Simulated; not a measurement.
For rock-salt MgS, PBE-D3(BJ) (plane waves, PAW) gives:

| Property | Value |
|---|---|
| equilibrium lattice constant a | 5.155 Å |
| formation enthalpy | -1.557 eV/atom |

What does r²SCAN+rVV10 (PAW) give for the same quantities?


- lattice constant a: 5.189 Å (rises by 0.7 %)
- formation enthalpy: -1.699 eV/atom (moves by -0.142 eV/atom)

For comparison: lattice constant a 5.188 Å (measured, corrected for zero-point motion; as tabulated in Goldzak et al. (2022), arXiv:2208.04865); formation enthalpy -1.79 eV/atom (measured, 298 K, not corrected to a static lattice; as tabulated in Zhang et al. (2018), doi:10.1038/s41524-018-0065-z).

Changes are worked out from the printed values.

Unless a cell is named, each level is at its own relaxed cell (PBE-D3(BJ) 17.12, r²SCAN+rVV10 17.47 Å³/atom).

The program's density-functional and Hartree–Fock values are scalar-relativistic unless marked +SOC, with PAW data made under PBE.
